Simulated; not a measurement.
InAs (zinc blende, F-43m), the unnamed program at the PBEsol level (PAW), all energies at zero smearing, with the estimated change up to a 700 eV cutoff added, with one set of potentials and settings (totals compare only within such a set). Cell of 2 atoms (1 In, 1 As): -10338.898 eV.

```csv
element,reference phase,E (eV/atom)
In,"I4/mmm, 1 atoms in the cell",-5525.4724
As,"R-3m, 2 atoms in the cell",-4813.0298
```

Formation energy per atom, worked out: (-10338.898 − 1×(-5525.4724) − 1×(-4813.0298))/2 = -0.198 eV/atom (-19 kJ per mol of atoms), at 0 K, without zero-point energy or fitted corrections.

Measured, for comparison: ΔH_f (eV/atom) -0.31 [room temperature; 298 K; as given in Yubo Zhang, Daniil A. Kitchaev, Julia Yang et al., npj Computational Materials (2018), doi:10.1038/s41524-018-0065-z] against -0.20. The calculation is for a static lattice.

The PBEsol relaxation kept the symmetry of its start. The references are the lowest solids computed at this level, not always the standard phases.

Potentials: the earlier of the program's two PAW sets. The files were generated under PBE; for other functionals the program regenerates the frozen cores, and for LDA and PBEsol the local potential too.
